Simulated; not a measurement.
System: chalcopyrite ZnSiP2. Method: PBEsol (plane waves, PAW).

Run with plane-wave cutoff 500 eV, 8×8×8 k mesh, gaussian smearing 0.02 eV, scalar-relativistic PAW data made under PBE.

Cell (relaxed at this level):

Space group I-42d (No. 122); a = b = 5.3527 Å, c = 10.4456 Å, α = β = γ = 90.00°

| atom | site | symmetry | x | y | z |
|---|---|---|---|---|---|
| Zn | 4a | -4.. | 0.0000 | 0.0000 | 0.0000 |
| Si | 4b | -4.. | 0.0000 | 0.0000 | 0.5000 |
| P | 8d | .2. | 0.2645 | 0.2500 | 0.1250 |
(The calculation used a cell of 8 atoms; values per cell refer to that cell.)

Problem. What does this level give for the band gap?

Solution. 
* **band gap**: 1.16 eV (on the SCF k mesh)

Measured, for comparison: band gap 2.1 eV (temperature not stated, not corrected to a static lattice, single crystal, optical, our sources range from 2.07 to 2.30; as tabulated in Martinez et al. (2015), arXiv:1506.05371). Computed (rounded) less measured: band gap -0.94 eV (-0.91 eV to -1.14 eV over the range).

Computed values are for the static lattice.

It cost around 3 core-minutes (rough) of CPU time.
